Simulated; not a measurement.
bcc Cs was calculated with PBE (PAW).

Run with plane-wave cutoff 520 eV, 16×16×16 k mesh, Fermi–Dirac smearing of 0.048 eV width (chosen automatically), scalar-relativistic PAW data made under PBE.

Computed at the level's own relaxed cell.

```yaml
crystal:
  lattice:
    - [-3.08019, 3.08019, 3.08019]
    - [3.08019, -3.08019, 3.08019]
    - [3.08019, 3.08019, -3.08019]
  atoms:
    - { symbol: Cs, position: [0.00000, 0.00000, 0.00000] }
```

Task: Give the elastic tensor (Voigt notation, GPa, ions relaxed, in the Cartesian axes of the cell as printed).

Result: 
```
    2.2     1.9     1.9     0.0     0.0     0.0
    1.9     2.2     1.9     0.0     0.0     0.0
    1.9     1.9     2.2     0.0     0.0     0.0
    0.0     0.0     0.0     1.4     0.0     0.0
    0.0     0.0     0.0     0.0     1.4     0.0
    0.0     0.0     0.0     0.0     0.0     1.4
```

Measured, for comparison: elastic constant C11 2.6 GPa, elastic constant C12 2.2 GPa, elastic constant C44 1.6 GPa (temperature not stated, not corrected to a static lattice; as tabulated in arXiv:1601.06701). Computed less measured: elastic constant C11 -15 %, elastic constant C12 -14 %, elastic constant C44 -13 %.

The program is a first-principles code.
